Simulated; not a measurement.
# HO+ (singlet): one geometry, many settings at distance O1–H2 = 3.555 Å

Aim: run HO+ (singlet) at one geometry under a spread of methods and options, and see what each costs and gives.

Method: the settings change from run to run; program: unnamed code, Gaussian basis.

30 further runs of the same task are left out: 2 for a known fault of the program, 18 that didn't finish, 10 set aside as unsound or not needed.

### 1 The system

The geometry derives from a PBE0/def2-TZVP stationary point (not a proven minimum). One bond is set to the value named and the two fragments are kept rigid.

2 atoms, charge 1, spin multiplicity 1.

Atoms are counted from 1 here; the program's logs count them from 0.

No contacts short enough for the rule that draws bonds.

Geometry (Å):

```
O     0.00000    0.00000    0.00000
H     0.00000    0.00000    3.55500
```

### 2 BCCD(T) on RHF/aug-cc-pVDZ

in.yaml reads:

```yaml
crystal:
  periodic: [false, false, false]
  atoms:
    - {symbol: O, position_ang: [0.000000, 0.000000, 0.000000]}
    - {symbol: H, position_ang: [0.000000, 0.000000, 3.555000]}
basis:
  gaussian: {orbitals: aug-cc-pVDZ}
total_charge: 1
magnetization: {spin_polarized: false}
correlation: {method: bccd_t, electrons: outside_noble_gas}
scf: {lower_state_search: off}
```

The run is started by

```
dft run in.yaml --threads 1 --pin off --events-out ev --progress --plain --max-ram 2393MiB
```

The log of the run, cut to the lines that bear on the results:

```text
Functional definition: HF
  name "HF"
  cite "Fock, Z. Phys. 61, 126 (1930) doi:10.1007/BF01340294"
  parent pbe
[...]
302 factors; integrals over basis functions are off by at most 4.4e-4 eV
[...]
mean field -2031.99611661 eV, -74.6744799491 hartree, gradient 9.6e-7 eV, S^2 0.000000; 0 other end points of the search recorded, 0 dependent functions left out
1 core orbitals not correlated: weight in the atoms' cores, before any rotation towards them, 1.000 or more for the frozen orbitals, at most 0.000 for the correlated occupied ones
reference -2031.99611661 eV, -74.6744799491 hartree; 3, 3 occupied and 28, 28 virtual orbitals, 302 factors
second order -3.51623748 eV of doubles, -0.00000000 eV of singles
cycle   1  -3.96870991 eV  change   -4.5e-1 eV  update   5.9e-2
[...]
cycle  28  -4.45655193 eV  change    2.4e-6 eV  update   9.6e-7
perturbative correction -0.23024543 eV, -0.0084613635 hartree
Total energy: -2036.68291398 eV, -74.8467165754 hartree
Checks for a lower state left out: stability, starts, cluster_reference, orbital_swaps, neighbouring_geometries, increment
```

It took 0.33 s on 1 thread of Arm Neoverse V1, shared host.

From the report: correlation -4.6868 eV; largest double amplitude 0.27.

### 3 HF/def2-TZVP

in.yaml reads:

```yaml
crystal:
  periodic: [false, false, false]
  atoms:
    - {symbol: O, position_ang: [0.000000, 0.000000, 0.000000]}
    - {symbol: H, position_ang: [0.000000, 0.000000, 3.555000]}
basis:
  gaussian: {orbitals: def2-TZVP}
total_charge: 1
magnetization: {spin_polarized: false}
hamiltonian: {xc: hf}
output: {orbitals: {seedname: orbitals}}
```

Launched as before.

The log of the run:

```text
Functional definition: HF
  name "HF"
  cite "Fock, Z. Phys. 61, 126 (1930) doi:10.1007/BF01340294"
  parent pbe
  exchange = exact_x
  correlation = 0
226 factors; their error is unknown
mean field evaluation 1: about -2030.7872 eV, gradient 3.2e1 eV
mean field evaluation 2: about -2032.3026 eV, gradient 1.1e1 eV
mean field evaluation 4: about -2032.4610 eV, gradient 9.7e-2 eV
mean field evaluation 8: about -2032.4719 eV, gradient 2.6e-5 eV
mean field evaluation 16: about -2031.8049 eV, gradient 2.3e1 eV
mean field evaluation 32: about -2031.9765 eV, gradient 1.3e1 eV
mean field evaluation 64: about -2032.4719 eV, gradient 3.8e-6 eV
mean field -2032.47188547 eV, -74.6919641321 hartree, gradient 3.8e-6 eV, S^2 0.000000; 2 other end points of the search recorded, 0 dependent functions left out
reference -2032.47188547 eV, -74.6919641321 hartree; 4, 4 occupied and 33, 33 virtual orbitals, 226 factors
Total energy: -2032.47188547 eV, -74.6919641321 hartree
```

Run time: 0.12 s. Hardware: 1 thread of Arm Neoverse V1, shared host.

### 4 CCSDT(Q)/B on UHF/STO-3G

in.yaml reads:

```yaml
crystal:
  periodic: [false, false, false]
  atoms:
    - {symbol: O, position_ang: [0.000000, 0.000000, 0.000000]}
    - {symbol: H, position_ang: [0.000000, 0.000000, 3.555000]}
basis:
  gaussian: {orbitals: STO-3G}
total_charge: 1
magnetization: {spin_polarized: true, initial_magnetization: 0}
correlation: {method: ccsdt_q_b, electrons: outside_noble_gas}
scf: {omitted_lower_state_checks: [cluster_reference]}
```

The command is unchanged.

The log of the run, cut to the lines that bear on the results:

```text
Functional definition: HF
  name "HF"
  cite "Fock, Z. Phys. 61, 126 (1930) doi:10.1007/BF01340294"
  parent pbe
[...]
76 factors; integrals over basis functions are off by at most 1.9e-8 eV
[...]
mean field -2008.61860903 eV, -73.8153723912 hartree, gradient 2.0e-10 eV, S^2 1.998001; 21 other end points of the search recorded, 0 dependent functions left out
1 core orbitals not correlated: weight in the atoms' cores, before any rotation towards them, 1.000 or more for the frozen orbitals, at most 0.000 for the correlated occupied ones
reference -2008.61860903 eV, -73.8153723912 hartree; 3, 3 occupied and 2, 2 virtual orbitals, 76 factors
second order -0.07351947 eV of doubles, -0.00000000 eV of singles
cycle   1  -0.14900903 eV  change   -7.5e-2 eV  update   4.1e-2
[...]
cycle  19  -2.58026387 eV  change    1.4e-8 eV  update   1.4e-7
perturbative correction 0.00000094 eV, 0.0000000346 hartree
WARN: the results are in doubt because among natural orbitals full CI differs from the method by +3.868 eV
Total energy: -2011.19887196 eV, -73.9101953049 hartree
In doubt: among natural orbitals full CI differs from the method by +3.868 eV
Checks for a lower state left out: cluster_reference
```

It took 1.5 s on 1 thread of Arm Neoverse V1, shared host.

From the report: ⟨S²⟩ of the determinant 1.998 (pure singlet: 0.00); correlation -2.5803 eV; T1 0.006; largest double amplitude 1.00. The determinant is far from a pure spin state, so its energy mixes those of several spin states (harmless only where they are near-degenerate, as at dissociation). The program marks this result as in doubt; its last lines say why.

### 5 CCSD on UHF/def2-mTZVP

in.yaml reads:

```yaml
crystal:
  periodic: [false, false, false]
  atoms:
    - {symbol: O, position_ang: [0.000000, 0.000000, 0.000000]}
    - {symbol: H, position_ang: [0.000000, 0.000000, 3.555000]}
basis:
  gaussian: {orbitals: def2-mTZVP}
total_charge: 1
magnetization: {spin_polarized: true, initial_magnetization: 0}
correlation: {method: ccsd, electrons: all, diis_vectors: 4}
```

The command is unchanged.

The log of the run, cut to the lines that bear on the results:

```text
Functional definition: HF
  name "HF"
  cite "Fock, Z. Phys. 61, 126 (1930) doi:10.1007/BF01340294"
  parent pbe
[...]
247 factors; integrals over basis functions are off by at most 4.1e-4 eV
[...]
mean field -2035.14852419 eV, -74.7903287908 hartree, gradient 8.9e-7 eV, S^2 2.002113; 23 other end points of the search recorded, 0 dependent functions left out
determinant -2035.14852419 eV, -74.7903287908 hartree, with singles and doubles -2038.99442687 eV, -74.9316631075 hartree
determinant -2035.13308154 eV, -74.7897612839 hartree, with singles and doubles -2038.90873959 eV, -74.9285141581 hartree
determinant -2034.90141405 eV, -74.7812476606 hartree, with singles and doubles -2039.06492996 eV, -74.9342540483 hartree
determinant -2034.76195338 eV, -74.7761225757 hartree, with singles and doubles -2038.97187240 eV, -74.9308342461 hartree
[...]
determinant -2032.45521480 eV, -74.6913514963 hartree, with singles and doubles -2037.38857531 eV, -74.8726491510 hartree
determinant -2032.41428232 eV, -74.6898472554 hartree, with singles and doubles -2036.23487139 eV, -74.8302513139 hartree
determinant -2032.39614477 eV, -74.6891807129 hartree, with singles and doubles -2036.26930546 eV, -74.8315167427 hartree
determinant -2032.35268485 eV, -74.6875835900 hartree, with singles and doubles -2036.23959136 eV, -74.8304247698 hartree
determinant -2032.21241985 eV, -74.6824289464 hartree, with singles and doubles -2037.17701068 eV, -74.8648742943 hartree
reference -2034.90141405 eV, -74.7812476606 hartree; 4, 4 occupied and 23, 23 virtual orbitals, 247 factors
second order -3.47634612 eV of doubles, -0.00000000 eV of singles
cycle   1  -4.36790699 eV  change    1.9e-6 eV  update   2.6e-6
[...]
cycle   8  -4.36788151 eV  change    1.8e-6 eV  update   6.0e-7
WARN: the results are in doubt because among natural orbitals the method converges to other amplitudes
Total energy: -2039.26929556 eV, -74.9417643455 hartree
In doubt: among natural orbitals the method converges to other amplitudes
```

Run time: 3.7 s. Hardware: 1 thread of Arm Neoverse V1, shared host.

From the report: ⟨S²⟩ of the determinant 1.007 (pure singlet: 0.00); correlation -4.3679 eV; T1 0.069; largest double amplitude 0.34. The determinant is far from a pure spin state, so its energy mixes those of several spin states (harmless only where they are near-degenerate, as at dissociation). Mind the lines of doubt at the end of the log.

### 6 CASSCF(2,2)/def2-TZVP

in.yaml reads:

```yaml
crystal:
  periodic: [false, false, false]
  atoms:
    - {symbol: O, position_ang: [0.000000, 0.000000, 0.000000]}
    - {symbol: H, position_ang: [0.000000, 0.000000, 3.555000]}
basis:
  gaussian: {orbitals: def2-TZVP}
total_charge: 1
correlation: {active_space: {window: {electrons: 2, orbitals: 2}}}
```

The command is unchanged.

The log of the run:

```text
Functional definition: HF
  name "HF"
  cite "Fock, Z. Phys. 61, 126 (1930) doi:10.1007/BF01340294"
  parent pbe
  exchange = exact_x
  correlation = 0
249 factors; integrals over basis functions are off by at most 6.9e-4 eV
mean field evaluation 1: about -2030.7935 eV, gradient 3.2e1 eV
mean field evaluation 2: about -2030.7969 eV, gradient 3.2e1 eV
mean field evaluation 4: about -2032.4705 eV, gradient 4.5e-1 eV
mean field evaluation 8: about -2032.4719 eV, gradient 7.7e-4 eV
mean field evaluation 16: about -2032.4720 eV, gradient 1.8e-2 eV
mean field evaluation 32: about -2032.2563 eV, gradient 1.6e0 eV
mean field evaluation 64: about -2032.2379 eV, gradient 8.3e-6 eV
mean field -2032.47190424 eV, -74.6919648218 hartree, gradient 2.6e-6 eV, S^2 0.000000; 8 other end points of the search recorded, 0 dependent functions left out
reference -2032.47190424 eV, -74.6919648218 hartree; 4, 4 occupied and 33, 33 virtual orbitals, 249 factors
state -2033.59917384 eV, -74.7333912154 hartree
the orbitals are reached from those of the next higher spin: the first search ends at -2033.06927553 eV, -74.7139178119 hartree
Total energy: -2033.59917384 eV, -74.7333912154 hartree
```

Run time: 0.78 s. Hardware: 1 thread of Arm Neoverse V1, shared host.

From the report: 4 determinants; active occupations 1.00, 1.00.

### 7 MP2 on RHF/def2-mTZVP

in.yaml reads:

```yaml
crystal:
  periodic: [false, false, false]
  atoms:
    - {symbol: O, position_ang: [0.000000, 0.000000, 0.000000]}
    - {symbol: H, position_ang: [0.000000, 0.000000, 3.555000]}
basis:
  gaussian: {orbitals: def2-mTZVP}
total_charge: 1
magnetization: {spin_polarized: false}
correlation: {method: mp2, electrons: valence}
scf: {lower_state_search: light}
```

Same command.

The log of the run, cut to the lines that bear on the results:

```text
Functional definition: HF
  name "HF"
  cite "Fock, Z. Phys. 61, 126 (1930) doi:10.1007/BF01340294"
  parent pbe
[...]
247 factors; integrals over basis functions are off by at most 4.1e-4 eV
[...]
mean field -2032.45521480 eV, -74.6913514963 hartree, gradient 3.8e-6 eV, S^2 0.000000; 8 other end points of the search recorded, 0 dependent functions left out; unrestricted orbitals would lower it
[...]
unrestricted determinant -2034.90141405 eV, -74.7812476605 hartree, S^2 1.0074
1 core orbitals not correlated: weight in the atoms' cores, before any rotation towards them, 1.000 or more for the frozen orbitals, at most 0.000 for the correlated occupied ones
reference -2032.45521480 eV, -74.6913514963 hartree; 3, 3 occupied and 23, 23 virtual orbitals, 247 factors
second order -3.58532475 eV of doubles, -0.00000000 eV of singles
Total energy: -2036.04053955 eV, -74.8231097506 hartree
```

Wall time 0.18 s (1 thread of Arm Neoverse V1, shared host).

### 8 CCSD on UHF/def2-SVP

in.yaml reads:

```yaml
crystal:
  periodic: [false, false, false]
  atoms:
    - {symbol: O, position_ang: [0.000000, 0.000000, 0.000000]}
    - {symbol: H, position_ang: [0.000000, 0.000000, 3.555000]}
basis:
  gaussian: {orbitals: def2-SVP}
total_charge: 1
magnetization: {spin_polarized: true, initial_magnetization: 0}
correlation: {method: ccsd, electrons: outside_noble_gas}
accuracy: high
scf: {lower_state_search: off}
```

Same command.

The log of the run, cut to the lines that bear on the results:

```text
Functional definition: HF
  name "HF"
  cite "Fock, Z. Phys. 61, 126 (1930) doi:10.1007/BF01340294"
  parent pbe
[...]
262 factors; integrals over basis functions are off by at most 3.5e-9 eV
[...]
mean field -2029.86170702 eV, -74.5960418433 hartree, gradient 7.9e-9 eV, S^2 0.000000; 0 other end points of the search recorded, 0 dependent functions left out
1 core orbitals not correlated: weight in the atoms' cores, before any rotation towards them, 1.000 or more for the frozen orbitals, at most 0.000 for the correlated occupied ones
reference -2029.86170702 eV, -74.5960418433 hartree; 3, 3 occupied and 15, 15 virtual orbitals, 262 factors
second order -3.23292506 eV of doubles, -0.00000000 eV of singles
cycle   1  -3.68145558 eV  change   -4.5e-1 eV  update   5.3e-2
[...]
cycle  58  -4.17552444 eV  change   3.0e-10 eV  update  1.5e-10
Total energy: -2034.03723145 eV, -74.7494895360 hartree
Checks for a lower state left out: stability, starts, cluster_reference, orbital_swaps, neighbouring_geometries, increment
```

Run time: 0.36 s. Hardware: 1 thread of Arm Neoverse V1, shared host.

From the report: ⟨S²⟩ of the determinant 0.000 (pure singlet: 0.00); correlation -4.1755 eV; T1 0.018; largest double amplitude 0.31.

### 9 CCSDT on UHF/6-31G*

in.yaml reads:

```yaml
crystal:
  periodic: [false, false, false]
  atoms:
    - {symbol: O, position_ang: [0.000000, 0.000000, 0.000000]}
    - {symbol: H, position_ang: [0.000000, 0.000000, 3.555000]}
basis:
  gaussian: {orbitals: "6-31G*"}
total_charge: 1
magnetization: {spin_polarized: true, initial_magnetization: 0}
correlation: {method: ccsdt, electrons: outside_noble_gas}
accuracy: high
scf: {lower_state_search: light}
```

Launched as before.

The log of the run, cut to the lines that bear on the results:

```text
Functional definition: HF
  name "HF"
  cite "Fock, Z. Phys. 61, 126 (1930) doi:10.1007/BF01340294"
  parent pbe
[...]
231 factors; integrals over basis functions are off by at most 1.6e-9 eV
[...]
mean field -2034.23197379 eV, -74.7566461850 hartree, gradient 1.8e-8 eV, S^2 2.003033; 24 other end points of the search recorded, 0 dependent functions left out
determinant -2034.23197379 eV, -74.7566461850 hartree, with singles and doubles -2037.51166515 eV, -74.8771726194 hartree
determinant -2034.22015028 eV, -74.7562116788 hartree, with singles and doubles -2037.25278317 eV, -74.8676588818 hartree
determinant -2034.05525603 eV, -74.7501519270 hartree, with singles and doubles -2037.35976932 eV, -74.8715905506 hartree
determinant -2033.93224094 eV, -74.7456312056 hartree, with singles and doubles -2037.30634529 eV, -74.8696272535 hartree
[...]
determinant -2031.51386395 eV, -74.6567574907 hartree, with singles and doubles -2034.64863072 eV, -74.7719580444 hartree
determinant -2031.48505696 eV, -74.6556988532 hartree, with singles and doubles -2034.59921781 eV, -74.7701421537 hartree
determinant -2031.38492023 eV, -74.6520188964 hartree, with singles and doubles -2035.46977984 eV, -74.8021347182 hartree
1 core orbitals not correlated: weight in the atoms' cores, before any rotation towards them, 1.000 or more for the frozen orbitals, at most 0.000 for the correlated occupied ones
reference -2034.05525603 eV, -74.7501519270 hartree; 3, 3 occupied and 13, 13 virtual orbitals, 231 factors
second order -2.58585872 eV of doubles, -0.00000000 eV of singles
cycle   1  -2.94023752 eV  change   -3.5e-1 eV  update   5.0e-2
[...]
cycle 109  -4.00444515 eV  change   1.5e-10 eV  update  2.1e-10
WARN: the results are in doubt because among natural orbitals full CI differs from the method by +2.257 eV
Total energy: -2038.05970118 eV, -74.8973125719 hartree
In doubt: among natural orbitals full CI differs from the method by +2.257 eV
```

Run time: 3.5 s. Hardware: 1 thread of Arm Neoverse V1, shared host.

From the report: ⟨S²⟩ of the determinant 1.007 (pure singlet: 0.00); correlation -4.0044 eV; T1 0.111; largest double amplitude 0.94. The determinant is far from a pure spin state, so its energy mixes those of several spin states (harmless only where they are near-degenerate, as at dissociation). Mind the lines of doubt at the end of the log.

### 10 CASCI(6,3)/def2-mTZVP

in.yaml reads:

```yaml
crystal:
  periodic: [false, false, false]
  atoms:
    - {symbol: O, position_ang: [0.000000, 0.000000, 0.000000]}
    - {symbol: H, position_ang: [0.000000, 0.000000, 3.555000]}
basis:
  gaussian: {orbitals: def2-mTZVP}
total_charge: 1
correlation: {active_space: {window: {electrons: 6, orbitals: 3}, fixed_orbitals: true}}
```

Launched as before.

The log of the run:

```text
Functional definition: HF
  name "HF"
  cite "Fock, Z. Phys. 61, 126 (1930) doi:10.1007/BF01340294"
  parent pbe
  exchange = exact_x
  correlation = 0
247 factors; integrals over basis functions are off by at most 4.1e-4 eV
mean field evaluation 1: about -2030.7969 eV, gradient 3.1e1 eV
mean field evaluation 2: about -2030.7984 eV, gradient 3.1e1 eV
mean field evaluation 4: about -2032.4547 eV, gradient 4.8e-1 eV
mean field evaluation 8: about -2032.4552 eV, gradient 8.9e-4 eV
mean field evaluation 16: about -2032.4552 eV, gradient 1.1e-4 eV
mean field evaluation 32: about -2032.3369 eV, gradient 5.5e-1 eV
mean field -2032.45521480 eV, -74.6913514963 hartree, gradient 3.8e-6 eV, S^2 0.000000; 8 other end points of the search recorded, 0 dependent functions left out
reference -2032.45521480 eV, -74.6913514963 hartree; 4, 4 occupied and 23, 23 virtual orbitals, 247 factors
state -2032.45521480 eV, -74.6913514963 hartree
Total energy: -2032.45521480 eV, -74.6913514963 hartree
```

Run time: 0.15 s. Hardware: 1 thread of Arm Neoverse V1, shared host.

From the report: 1 determinant; active occupations 2.00, 2.00, 2.00. With so small a space the active step adds no correlation: the energy is the mean field's.

### 11 The runs in one table

Where basis and cores are those of an earlier FCI/aug-cc-pVDZ run (-2036.8691 eV), and the state is the same kind, the miss against it is given. † marks a result that the program doubts.

```csv
level,correlated,functions,energy (eV),from FCI (meV),time
BCCD(T) on RHF/aug-cc-pVDZ,outside noble gas,32,-2036.6829,186.2,0.33 s
HF/def2-TZVP,,37,-2032.4719,,0.12 s
CCSDT(Q)/B on UHF/STO-3G †,outside noble gas,6,-2011.1989,,1.5 s
CCSD on UHF/def2-mTZVP †,all,27,-2039.2693,,3.7 s
"CASSCF(2,2)/def2-TZVP",,37,-2033.5992,,0.78 s
MP2 on RHF/def2-mTZVP,valence,27,-2036.0405,,0.18 s
CCSD on UHF/def2-SVP,outside noble gas,19,-2034.0372,,0.36 s
CCSDT on UHF/6-31G* †,outside noble gas,17,-2038.0597,,3.5 s
"CASCI(6,3)/def2-mTZVP",,27,-2032.4552,,0.15 s
```

### 12 Results

```
quantity                            value
    runs                                9
quickest             HF/def2-TZVP, 0.12 s
 slowest  CCSD on UHF/def2-mTZVP †, 3.7 s
```

Total energies in different bases, with other cores or another treatment of relativity can't be set against each other. CCSD on UHF/def2-mTZVP † took 31 times as long as HF/def2-TZVP; the jobs differ in more than the method.
